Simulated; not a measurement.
According to plane-wave PAW r²SCAN, CoSi₂ in the fluorite or antifluorite type structure (Fm-3m) relaxes to a = 5.315 Å. Co has 8 nearest neighbours from 2.30 Å (cubic). Against the elements it lies at -0.40 eV/atom, with no fitted shifts.

Electronic character: metallic (no gap). The magnetic state found is non-magnetic (starting moments vanished).

The bulk modulus is 196 GPa. Bader charges are Co -1.13, Si +0.57 e.

Measured, for comparison: a (Å) 5.365 [room temperature; as given in Ganesh Hegde, R. Chris Bowen, Applied Physics Letters (2014), arXiv:1405.1317] against 5.315; ΔH_f (eV/atom) -0.36 [room temperature; 298 K; as given in Amanda Wang, Ryan Kingsbury, Matthew McDermott et al., Scientific Reports (2021), doi:10.1038/s41598-021-94550-5] against -0.40. The calculation is for a static lattice.

Symmetry was held in the r²SCAN relaxation. The workflow began spin-polarised and lost its moments. The references are the lowest solids computed at this level, not always the standard phases.

Potentials: the later of the program's two PAW sets.
